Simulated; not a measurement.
# YAu: computed property card

YAu (CsCl type, space group No. 221), a = b = c = 3.5496 Å, α = β = γ = 90.00°.

Space group Pm-3m (No. 221), CsCl type; conventional cell a = b = c = 3.5496 Å, α = β = γ = 90.00°.

Method: the unnamed program at the PBEsol level (PAW). The cell and atoms are relaxed at this level. Other levels are named where they apply.

Cell and energy:

```json
{
  "volume_per_atom": "22.36 Å³",
  "density": "10.61 g/cm³",
  "Formation energy from the elements (no fitted shifts)": "-0.87 eV/atom"
}
```

Electronic structure:

```json
{
 "electronic_character": "metallic (no gap)",
 "Density of states at the Fermi level": "0.55 states/eV per atom (mean over ±0.08 eV)",
 "Gap with spin–orbit coupling": "none (metallic)"
}
```

Mechanics:

```json
{
  "Bulk modulus (Birch–Murnaghan fit)": "96.9 GPa",
  "Pressure derivative B′": "4.4",
  "Elastic constants (relaxed ions, GPa)": "C11 = 136, C12 = 76.6, C44 = 37.4",
  "mechanical_stability": "stable (all eigenvalues of C positive)",
  "hill_bulk_and_shear_moduli": "96.5 and 34.1 GPa",
  "Young's modulus": "91.6 GPa",
  "Poisson's ratio": "0.34",
  "debye_temperature_from_the_elastic_constants": "213 K"
}
```

Phonons:

```json
{
  "highest_zone_centre_frequency": "106 cm⁻¹",
  "zone_centre_stability": "no imaginary mode at Γ"
}
```

Measured values beside these (the calculation is for a static lattice, so differences also hold thermal and zero-point effects unless the basis says static lattice):

| quantity | measured | PBEsol | basis and source |
|---|---|---|---|
| ΔH_f (eV/atom) | -0.82 | -0.87 | room temperature; 298 K; as given in Amanda Wang, Ryan Kingsbury, Matthew McDermott et al., Scientific Reports (2021), doi:10.1038/s41598-021-94550-5 |

The workflow started from an entry of the Crystallography Open Database (COD). Whether it is the stable phase at ambient conditions was not checked. The cell was relaxed with PBEsol under the symmetry of its start. No spin polarisation was allowed. As this level gives no gap, shear constants depend on the k-mesh and smearing (Fermi–Dirac, 0.1 eV here). As this level gives no gap, phonon frequencies hold no LO–TO term and depend on the k-mesh and smearing (Fermi–Dirac, 0.1 eV here). The references are the lowest solids computed at this level, not always the standard phases. Spin–orbit coupling is left out wherever it is not named.

Potentials: the later of the program's two PAW sets.
